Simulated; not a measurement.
System: bcc Mo. Method: PBE (PAW).

Run with plane-wave cutoff 500 eV, 4×4×4 k mesh, Fermi–Dirac smearing 0.1 eV, cell of 54 sites, scalar-relativistic PAW data made under PBE.

**Question.** Give the computed vacancy formation energy and vacancy formation energy before relaxation.

**Answer.** 
- vacancy formation energy: 2.87 eV
- vacancy formation energy before relaxation: 2.92 eV

Measured, for comparison: vacancy formation energy 3.12 ± 0.1 eV (midpoint of the printed range, monovacancy, our sources range from 3.12 to 3.60; as tabulated in Byggmästar et al. (2020), arXiv:2006.14365). Computed (rounded) less measured: vacancy formation energy not scored (sources differ).

Note: energies are extrapolated to zero smearing, and mesh and cell size move such values by some hundredths of an eV or more.

The computed numbers hold no vibrational or temperature effects.

Computing time: very roughly 30 core-minutes.
